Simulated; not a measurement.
### Question
Se (trigonal Se type, P3_121) is relaxed with r²SCAN (plane waves, PAW). What lattice parameters of the conventional cell result?

### Answer
a = 4.506 Å, c = 4.991 Å.

### Question
Give the free coordinates with the occupied sites.

### Answer
In one choice of origin and axes:

```tsv
atom	site	symmetry	x	y	z
Se	3b	.2.	0.7829	0.7829	0.5000
```

### Question
Is it a metal or does it have a gap at this level?

### Answer
A gap of 1.33 eV, indirect.

Measured, for comparison: gap (eV) 1.95 [optical gap; temperature not stated; as given in Hadeel Moustafa, Jiban Kangsabanik, Fabian Bertoldo et al., Physical Review Materials (2024), arXiv:2306.05092] against 1.33 (no spin–orbit coupling). The calculation is for a static lattice.

The r²SCAN relaxation kept the symmetry of its start. A crystal of weakly bound chains computed without a dispersion correction: the cell and the soft elastic constants depend strongly on that. Spin–orbit coupling is left out wherever it is not named.

Potentials: the later of the program's two PAW sets.
